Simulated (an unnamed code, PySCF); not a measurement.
## Cubic BN, cohesive energy

Reference value: 6.76 eV/atom (measured, static lattice: zero-point vibration energy added; as tabulated in Mejia-Rodriguez and Trickey (2018), arXiv:1807.09216).

```csv
level (code),value (eV/atom),cell (Å³/atom)
LDA (unnamed code),8.05,5.74
PBE (PySCF),(withheld),5.96
PBEsol-D3(BJ) (unnamed code),7.55,5.80
r²SCAN (unnamed code),6.81,5.88
MP2 (PySCF),7.25 ± 0.2,5.81
```

**Question.** Complete the blanks.

**Answer.** 
- PBE (PySCF), value (eV/atom): 6.95 ± 0.04

Errors against the reference: LDA +1.29 eV/atom, PBE +0.19 eV/atom, PBEsol-D3(BJ) +0.79 eV/atom, r²SCAN +0.05 eV/atom, MP2 +0.49 eV/atom.

Of the ranked levels r²SCAN (+0.05 eV/atom) comes nearest. Among them LDA (+1.29 eV/atom) misses by most. Of the ranked levels only r²SCAN lands within 0.1 eV/atom. All 5 levels lie above the reference.

Free atoms are spin-polarised, in the lowest state found; at levels without +SOC their spin–orbit coupling is left out.  A ± on a computed value is a rough bar: the spread of its extrapolation, a floor set from checks against published values, or a statistical error. Each level is taken at its own relaxed cell. Cutoffs differ between the levels. The unnamed code's density-functional and Hartree–Fock values are scalar-relativistic unless marked +SOC, with PAW data made under PBE.

Differences are worked out from the printed values.

The unnamed code is an electronic-structure program.
